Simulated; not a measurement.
# CHSi (doublet): correlated methods under varied settings at distance C2–H3 = 0.851 Å

What do other methods and options give for CHSi (doublet) at this geometry, and how long do they take?

Program: an electronic-structure code, Gaussian basis. Level of theory: the settings change from run to run. These are calculated values, not measurements.

19 further runs of the same task are left out: 1 for a mislabelled method, 1 for a known fault of the program, 9 that didn't finish, 8 set aside as unsound or not needed.

### Step 1. The geometry

The geometry derives from a PBE0/def2-TZVP stationary point (not a proven minimum). One bond is set to the value named and the two fragments are kept rigid.

3 atoms, charge 0, spin multiplicity 2.

Atoms are counted from 1 here; the program's logs count them from 0.

Bond lengths: Si1–C2 1.682 Å, C2–H3 0.851 Å. Angles: Si1–C2–H3 180.0°.

### Step 2. NEVPT4(SD)(9,7)/6-31G

in.yaml

```yaml
crystal:
  periodic: [false, false, false]
  atoms:
    - {symbol: Si, position_ang: [0.000000, 0.000000, 1.405301]}
    - {symbol: C, position_ang: [0.000000, 0.000000, -0.277150]}
    - {symbol: H, position_ang: [0.000000, 0.000000, -1.128150]}
basis:
  gaussian: {orbitals: 6-31G}
magnetization: {spin_polarized: false, initial_magnetization: 1}
correlation: {method: fic_nevpt4_sd, electrons: all, active_space: {window: {electrons: 9, orbitals: 7}}}
```

The run is started by

```bash
$ dft run in.yaml --threads 1 --pin off --events-out ev --progress --plain --max-ram 2393MiB
```

Standard output:

```text
Functional definition: HF
  name "HF"
  cite "Fock, Z. Phys. 61, 126 (1930) doi:10.1007/BF01340294"
  parent pbe
  exchange = exact_x
  correlation = 0
299 factors; integrals over basis functions are off by at most 2.3e-4 eV
mean field evaluation 1: about -8900.6590 eV, gradient 1.8e1 eV
mean field evaluation 2: about -8900.6613 eV, gradient 1.8e1 eV
mean field evaluation 4: about -8901.8149 eV, gradient 2.3e0 eV
mean field evaluation 8: about -8901.8629 eV, gradient 1.1e-1 eV
mean field evaluation 16: about -8899.6586 eV, gradient 1.2e-3 eV
mean field evaluation 32: about -8899.7487 eV, gradient 1.3e0 eV
mean field -8901.86334828 eV, -327.1374441495 hartree, gradient 2.5e-6 eV, S^2 0.750000; 5 other end points of the search recorded, 0 dependent functions left out
reference -8901.86334828 eV, -327.1374441495 hartree; 11, 10 occupied and 13, 14 virtual orbitals, 299 factors
state -8903.40602952 eV, -327.1941366395 hartree
state -8903.40602952 eV, -327.1941366395 hartree; corrected -8905.69644947 eV, -327.2783080203 hartree
Total energy: -8905.69644947 eV, -327.2783080203 hartree
```

Run time: 3.8 s. Hardware: 1 thread of Arm Neoverse V1, shared host.

From the report: 363 determinants; active occupations 2.00, 1.99, 1.98, 1.90, 1.00, 0.11, 0.03.

### Step 3. CASCI(1,8)/6-31G

Edit in.yaml of step 2 so:

```diff
@@ -9,2 +9,2 @@
 magnetization: {spin_polarized: false, initial_magnetization: 1}
-correlation: {method: fic_nevpt4_sd, electrons: all, active_space: {window: {electrons: 9, orbitals: 7}}}
+correlation: {active_space: {window: {electrons: 1, orbitals: 8}, fixed_orbitals: true}}
```

Launched as before.

Standard output:

```text
Functional definition: HF
  name "HF"
  cite "Fock, Z. Phys. 61, 126 (1930) doi:10.1007/BF01340294"
  parent pbe
  exchange = exact_x
  correlation = 0
299 factors; integrals over basis functions are off by at most 2.3e-4 eV
mean field evaluation 1: about -8900.6590 eV, gradient 1.8e1 eV
mean field evaluation 2: about -8900.6613 eV, gradient 1.8e1 eV
mean field evaluation 4: about -8901.8149 eV, gradient 2.3e0 eV
mean field evaluation 8: about -8901.8629 eV, gradient 1.1e-1 eV
mean field evaluation 16: about -8899.6586 eV, gradient 1.2e-3 eV
mean field evaluation 32: about -8899.7487 eV, gradient 1.3e0 eV
mean field -8901.86334828 eV, -327.1374441495 hartree, gradient 2.5e-6 eV, S^2 0.750000; 5 other end points of the search recorded, 0 dependent functions left out
reference -8901.86334828 eV, -327.1374441495 hartree; 11, 10 occupied and 13, 14 virtual orbitals, 299 factors
state -8901.86334828 eV, -327.1374441495 hartree
Total energy: -8901.86334828 eV, -327.1374441495 hartree
```

Wall time 0.24 s (1 thread of Arm Neoverse V1, shared host).

From the report: 3 determinants; active occupations 1.00, 0.00, 0.00, 0.00, 0.00, 0.00, 0.00, 0.00. With so small a space the active step adds no correlation: the energy is the mean field's.

### Step 4. CISD/def2-TZVP

Edit in.yaml of step 3 so:

```diff
@@ -7,4 +7,5 @@
 basis:
-  gaussian: {orbitals: 6-31G}
+  gaussian: {orbitals: def2-TZVP}
 magnetization: {spin_polarized: false, initial_magnetization: 1}
-correlation: {active_space: {window: {electrons: 1, orbitals: 8}, fixed_orbitals: true}}
+correlation: {active_space: {ras: {orbitals: [4, 1, 63], electrons: 9, max_holes: 2, max_particles: 2}, fixed_orbitals: true}}
+scf: {lower_state_search: light}
```

The command is unchanged.

Standard output:

```text
Functional definition: HF
  name "HF"
  cite "Fock, Z. Phys. 61, 126 (1930) doi:10.1007/BF01340294"
  parent pbe
  exchange = exact_x
  correlation = 0
466 factors; integrals over basis functions are off by at most 1.1e-3 eV
mean field evaluation 1: about -8901.8281 eV, gradient 2.6e1 eV
mean field evaluation 2: about -8901.8376 eV, gradient 2.6e1 eV
mean field evaluation 4: about -8903.9506 eV, gradient 3.0e0 eV
mean field evaluation 8: about -8904.0123 eV, gradient 2.3e-1 eV
mean field evaluation 16: about -8904.0142 eV, gradient 3.9e-6 eV
mean field evaluation 32: about -8904.0142 eV, gradient 6.0e-3 eV
mean field evaluation 64: about -8901.8283 eV, gradient 2.6e1 eV
mean field -8904.01420394 eV, -327.2164866373 hartree, gradient 3.9e-6 eV, S^2 0.750000; 5 other end points of the search recorded, 0 dependent functions left out
reference -8904.01420394 eV, -327.2164866373 hartree; 11, 10 occupied and 63, 64 virtual orbitals, 466 factors
state -8910.25790768 eV, -327.4459385174 hartree
Total energy: -8910.25790768 eV, -327.4459385174 hartree
```

Run time: 6 s. Hardware: 1 thread of Arm Neoverse V1, shared host.

From the report: 46,030 determinants.

### Step 5. NEVPT4(SD)(1,5)/6-31G

in.yaml

```yaml
crystal:
  periodic: [false, false, false]
  atoms:
    - {symbol: Si, position_ang: [0.000000, 0.000000, 1.405301]}
    - {symbol: C, position_ang: [0.000000, 0.000000, -0.277150]}
    - {symbol: H, position_ang: [0.000000, 0.000000, -1.128150]}
basis:
  gaussian: {orbitals: 6-31G}
magnetization: {spin_polarized: false, initial_magnetization: 1}
correlation: {method: fic_nevpt4_sd, electrons: valence, active_space: {window: {electrons: 1, orbitals: 5}}}
scf: {lower_state_search: off}
```

Same command.

Standard output:

```text
Functional definition: HF
  name "HF"
  cite "Fock, Z. Phys. 61, 126 (1930) doi:10.1007/BF01340294"
  parent pbe
  exchange = exact_x
  correlation = 0
these checks for a lower state are left out or cut short: stability, starts, cluster_reference, orbital_swaps, neighbouring_geometries, increment
299 factors; integrals over basis functions are off by at most 2.3e-4 eV
mean field evaluation 1: about -8900.6590 eV, gradient 1.8e1 eV
mean field evaluation 2: about -8900.6613 eV, gradient 1.8e1 eV
mean field evaluation 4: about -8901.8149 eV, gradient 2.3e0 eV
mean field evaluation 8: about -8901.8629 eV, gradient 1.1e-1 eV
mean field -8901.86334828 eV, -327.1374441495 hartree, gradient 2.5e-6 eV, S^2 0.750000; 0 other end points of the search recorded, 0 dependent functions left out
reference -8901.86334828 eV, -327.1374441495 hartree; 11, 10 occupied and 13, 14 virtual orbitals, 299 factors
state -8901.86334828 eV, -327.1374441495 hartree
state -8901.86334828 eV, -327.1374441495 hartree; corrected -8905.47573446 eV, -327.2701968932 hartree
WARN: 4 active orbitals are nearly empty or full. The corrections depend on them more than the energy does, and are more stable in an active space without them
Total energy: -8905.47573446 eV, -327.2701968932 hartree
Checks for a lower state left out: stability, starts, cluster_reference, orbital_swaps, neighbouring_geometries, increment
```

Wall time 0.66 s (1 thread of Arm Neoverse V1, shared host).

From the report: 2 determinants; active occupations 1.00, 0.00, 0.00, 0.00, 0.00. The report marks this result as in doubt.

### Step 6. NEVPT2(1,8)/6-31G

Edit in.yaml of step 5 so:

```diff
@@ -9,3 +9,2 @@
 magnetization: {spin_polarized: false, initial_magnetization: 1}
-correlation: {method: fic_nevpt4_sd, electrons: valence, active_space: {window: {electrons: 1, orbitals: 5}}}
-scf: {lower_state_search: off}
+correlation: {method: sc_nevpt2, electrons: valence, active_space: {window: {electrons: 1, orbitals: 8}}}
```

The command is unchanged.

Standard output:

```text
Functional definition: HF
  name "HF"
  cite "Fock, Z. Phys. 61, 126 (1930) doi:10.1007/BF01340294"
  parent pbe
  exchange = exact_x
  correlation = 0
299 factors; integrals over basis functions are off by at most 2.3e-4 eV
mean field evaluation 1: about -8900.6590 eV, gradient 1.8e1 eV
mean field evaluation 2: about -8900.6613 eV, gradient 1.8e1 eV
mean field evaluation 4: about -8901.8149 eV, gradient 2.3e0 eV
mean field evaluation 8: about -8901.8629 eV, gradient 1.1e-1 eV
mean field evaluation 16: about -8899.6586 eV, gradient 1.2e-3 eV
mean field evaluation 32: about -8899.7487 eV, gradient 1.3e0 eV
mean field -8901.86334828 eV, -327.1374441495 hartree, gradient 2.5e-6 eV, S^2 0.750000; 5 other end points of the search recorded, 0 dependent functions left out
reference -8901.86334828 eV, -327.1374441495 hartree; 11, 10 occupied and 13, 14 virtual orbitals, 299 factors
state -8901.86334828 eV, -327.1374441495 hartree
state -8901.86334828 eV, -327.1374441495 hartree; corrected -8904.90598270 eV, -327.2492589023 hartree
WARN: 7 active orbitals are nearly empty or full. The corrections depend on them more than the energy does, and are more stable in an active space without them
Total energy: -8904.90598270 eV, -327.2492589023 hartree
```

Wall time 0.75 s (1 thread of Arm Neoverse V1, shared host).

From the report: 3 determinants; active occupations 1.00, 0.00, 0.00, 0.00, 0.00, 0.00, 0.00, 0.00. The report marks this result as in doubt.

### Step 7. MRCISD+Q(9,7)/6-31G

Edit in.yaml of step 6 so:

```diff
@@ -9,2 +9,2 @@
 magnetization: {spin_polarized: false, initial_magnetization: 1}
-correlation: {method: sc_nevpt2, electrons: valence, active_space: {window: {electrons: 1, orbitals: 8}}}
+correlation: {method: fic_mrcisd_q, electrons: valence, active_space: {window: {electrons: 9, orbitals: 7}, states: [{multiplicity: 2, weights: [0.5, 0.5, 1, 1]}, {multiplicity: 4, weights: [1]}]}}
```

Launched as before.

Standard output:

```text
Functional definition: HF
  name "HF"
  cite "Fock, Z. Phys. 61, 126 (1930) doi:10.1007/BF01340294"
  parent pbe
  exchange = exact_x
  correlation = 0
494 factors; integrals over basis functions are off by at most 5.4e-8 eV
mean field evaluation 1: about -8900.6589 eV, gradient 1.8e1 eV
mean field evaluation 2: about -8900.6614 eV, gradient 1.8e1 eV
mean field evaluation 4: about -8901.8148 eV, gradient 2.3e0 eV
mean field evaluation 8: about -8901.8630 eV, gradient 1.1e-1 eV
mean field evaluation 16: about -8899.6586 eV, gradient 1.2e-3 eV
mean field evaluation 32: about -8899.7488 eV, gradient 1.3e0 eV
mean field -8901.86340781 eV, -327.1374463374 hartree, gradient 4.2e-6 eV, S^2 0.750000; 5 other end points of the search recorded, 0 dependent functions left out
reference -8901.86340781 eV, -327.1374463374 hartree; 11, 10 occupied and 13, 14 virtual orbitals, 494 factors
state -8903.26875639 eV, -327.1890919448 hartree
state -8903.25514095 eV, -327.1885915867 hartree
state -8902.26512111 eV, -327.1522090288 hartree
state -8899.50635940 eV, -327.0508264060 hartree
contracted CI cycle   1: correlation 0.00000000 eV, 0.0000000000 hartree, residual 1.15e1 eV
contracted CI cycle   2: correlation -2.15031781 eV, -0.0790227219 hartree, residual 2.67e0 eV
contracted CI cycle   3: correlation -2.27687809 eV, -0.0836737263 hartree, residual 6.84e-1 eV
contracted CI cycle   4: correlation -2.28653948 eV, -0.0840287760 hartree, residual 1.67e-1 eV
contracted CI cycle   5: correlation -2.28710729 eV, -0.0840496425 hartree, residual 3.84e-2 eV
contracted CI cycle   6: correlation -2.28713816 eV, -0.0840507772 hartree, residual 9.60e-3 eV
contracted CI cycle   7: correlation -2.28713993 eV, -0.0840508423 hartree, residual 2.64e-3 eV
contracted CI cycle   8: correlation -2.28714007 eV, -0.0840508473 hartree, residual 6.81e-4 eV
state -8903.26875639 eV, -327.1890919448 hartree; corrected -8905.66946162 eV, -327.2773162349 hartree
contracted CI cycle   1: correlation 0.00000000 eV, 0.0000000000 hartree, residual 1.15e1 eV
contracted CI cycle   2: correlation -2.15201464 eV, -0.0790850794 hartree, residual 2.74e0 eV
contracted CI cycle   3: correlation -2.28479296 eV, -0.0839645925 hartree, residual 6.88e-1 eV
contracted CI cycle   4: correlation -2.29462872 eV, -0.0843260502 hartree, residual 1.66e-1 eV
contracted CI cycle   5: correlation -2.29519337 eV, -0.0843468007 hartree, residual 3.80e-2 eV
contracted CI cycle   6: correlation -2.29522393 eV, -0.0843479238 hartree, residual 9.29e-3 eV
contracted CI cycle   7: correlation -2.29522563 eV, -0.0843479863 hartree, residual 2.49e-3 eV
contracted CI cycle   8: correlation -2.29522575 eV, -0.0843479907 hartree, residual 6.36e-4 eV
state -8903.25514095 eV, -327.1885915867 hartree; corrected -8905.66383649 eV, -327.2771095151 hartree
contracted CI cycle   1: correlation 0.00000000 eV, 0.0000000000 hartree, residual 1.14e1 eV
contracted CI cycle   2: correlation -2.24402356 eV, -0.0824663446 hartree, residual 2.62e0 eV
contracted CI cycle   3: correlation -2.36411741 eV, -0.0868797125 hartree, residual 7.12e-1 eV
contracted CI cycle   4: correlation -2.37424771 eV, -0.0872519939 hartree, residual 1.99e-1 eV
contracted CI cycle   5: correlation -2.37494621 eV, -0.0872776634 hartree, residual 6.40e-2 eV
contracted CI cycle   6: correlation -2.37501980 eV, -0.0872803678 hartree, residual 1.69e-2 eV
contracted CI cycle   7: correlation -2.37502588 eV, -0.0872805913 hartree, residual 4.33e-3 eV
contracted CI cycle   8: correlation -2.37502631 eV, -0.0872806069 hartree, residual 1.12e-3 eV
contracted CI cycle   9: correlation -2.37502633 eV, -0.0872806078 hartree, residual 2.71e-4 eV
state -8902.26512111 eV, -327.1522090288 hartree; corrected -8904.78090522 eV, -327.2446623896 hartree
contracted CI cycle   1: correlation 0.00000000 eV, 0.0000000000 hartree, residual 1.11e1 eV
contracted CI cycle   2: correlation -2.10538473 eV, -0.0773714618 hartree, residual 1.89e0 eV
contracted CI cycle   3: correlation -2.18286502 eV, -0.0802188100 hartree, residual 4.58e-1 eV
contracted CI cycle   4: correlation -2.18731687 eV, -0.0803824122 hartree, residual 1.31e-1 eV
contracted CI cycle   5: correlation -2.18769369 eV, -0.0803962601 hartree, residual 3.56e-2 eV
contracted CI cycle   6: correlation -2.18772245 eV, -0.0803973170 hartree, residual 7.86e-3 eV
contracted CI cycle   7: correlation -2.18772390 eV, -0.0803973704 hartree, residual 1.99e-3 eV
contracted CI cycle   8: correlation -2.18772398 eV, -0.0803973735 hartree, residual 4.96e-4 eV
state -8899.50635940 eV, -327.0508264060 hartree; corrected -8901.80546310 eV, -327.1353169086 hartree
state -8900.38653059 eV, -327.0831721006 hartree
contracted CI cycle   1: correlation 0.00000000 eV, 0.0000000000 hartree, residual 1.11e1 eV
contracted CI cycle   2: correlation -2.12751242 eV, -0.0781846392 hartree, residual 1.83e0 eV
contracted CI cycle   3: correlation -2.20257442 eV, -0.0809431168 hartree, residual 4.24e-1 eV
contracted CI cycle   4: correlation -2.20660821 eV, -0.0810913560 hartree, residual 1.02e-1 eV
contracted CI cycle   5: correlation -2.20684197 eV, -0.0810999465 hartree, residual 3.04e-2 eV
contracted CI cycle   6: correlation -2.20686115 eV, -0.0811006515 hartree, residual 8.15e-3 eV
contracted CI cycle   7: correlation -2.20686270 eV, -0.0811007084 hartree, residual 2.04e-3 eV
contracted CI cycle   8: correlation -2.20686280 eV, -0.0811007119 hartree, residual 4.82e-4 eV
state -8900.38653059 eV, -327.0831721006 hartree; corrected -8902.71087634 eV, -327.1685902313 hartree
Total energy: -8903.74097343 eV, -327.2064456011 hartree
```

It took 3.8 s on 1 thread of Arm Neoverse V1, shared host.

From the report: 186 determinants; active occupations (of the averaged states) 2.00, 1.99, 1.73, 1.36, 1.24, 0.51, 0.17.

### Step 8. CISDT/6-31G

in.yaml

```yaml
crystal:
  periodic: [false, false, false]
  atoms:
    - {symbol: Si, position_ang: [0.000000, 0.000000, 1.405301]}
    - {symbol: C, position_ang: [0.000000, 0.000000, -0.277150]}
    - {symbol: H, position_ang: [0.000000, 0.000000, -1.128150]}
basis:
  gaussian: {orbitals: 6-31G}
magnetization: {spin_polarized: false, initial_magnetization: 1}
correlation: {active_space: {ras: {orbitals: [4, 1, 13], electrons: 9, max_holes: 3, max_particles: 3}, fixed_orbitals: true}}
output: {forces: true}
```

The command is unchanged.

Standard output:

```text
Functional definition: HF
  name "HF"
  cite "Fock, Z. Phys. 61, 126 (1930) doi:10.1007/BF01340294"
  parent pbe
  exchange = exact_x
  correlation = 0
299 factors; integrals over basis functions are off by at most 2.3e-4 eV
mean field evaluation 1: about -8900.6590 eV, gradient 1.8e1 eV
mean field evaluation 2: about -8900.6613 eV, gradient 1.8e1 eV
mean field evaluation 4: about -8901.8149 eV, gradient 2.3e0 eV
mean field evaluation 8: about -8901.8629 eV, gradient 1.1e-1 eV
mean field evaluation 16: about -8899.6586 eV, gradient 1.2e-3 eV
mean field evaluation 32: about -8899.7487 eV, gradient 1.3e0 eV
mean field -8901.86334828 eV, -327.1374441495 hartree, gradient 2.5e-6 eV, S^2 0.750000; 5 other end points of the search recorded, 0 dependent functions left out
reference -8901.86334828 eV, -327.1374441495 hartree; 11, 10 occupied and 13, 14 virtual orbitals, 299 factors
state -8905.46020149 eV, -327.2696260669 hartree
the calculation of the forces begins
Total energy: -8905.46020149 eV, -327.2696260669 hartree
Atom 0 at     0.000000     0.000000     1.405301 Å, force     0.000000    -0.000000     2.134909 eV/Å
Atom 1 at     0.000000     0.000000    -0.277150 Å, force    -0.000000    -0.000000    15.708329 eV/Å
Atom 2 at     0.000000     0.000000    -1.128150 Å, force    -0.000000     0.000000   -17.843238 eV/Å
Dipole moment:     0.000000    -0.000000    -0.152384 e Å
```

Wall time 2.3 s (1 thread of Arm Neoverse V1, shared host).

From the report: 32,808 determinants.

### Step 9. The runs in one table

Where basis and cores are those of an earlier FCI/6-31G run (-8905.7125 eV), and the state is the same kind, the miss against it is given. † marks a result that the program doubts.

```
                                       level         correlated  functions  energy (eV)  from FCI (meV)    time
                       NEVPT4(SD)(9,7)/6-31G                all         24   -8905.6964                   3.8 s
                            CASCI(1,8)/6-31G                            24   -8901.8633          3849.2  0.24 s
                              CISD/def2-TZVP  outside noble gas         74   -8910.2579                     6 s
                     NEVPT4(SD)(1,5)/6-31G †            valence         24   -8905.4757                  0.66 s
                         NEVPT2(1,8)/6-31G †            valence         24   -8904.9060                  0.75 s
MRCISD+Q(9,7)/6-31G (mean of several states)            valence         24   -8903.7410                   3.8 s
                                 CISDT/6-31G  outside noble gas         24   -8905.4602           252.3   2.3 s
```

### Step 10. What came out

| quantity | value |
| --- | --- |
| runs | 7 |
| quickest | CASCI(1,8)/6-31G, 0.24 s |
| slowest | CISD/def2-TZVP, 6 s |

Total energies in different bases, with other cores or another treatment of relativity can't be set against each other. CISD/def2-TZVP took 25 times as long as CASCI(1,8)/6-31G; the jobs differ in more than the method. Hartree-Fock, CASSCF and CASCI lack dynamic correlation by design.
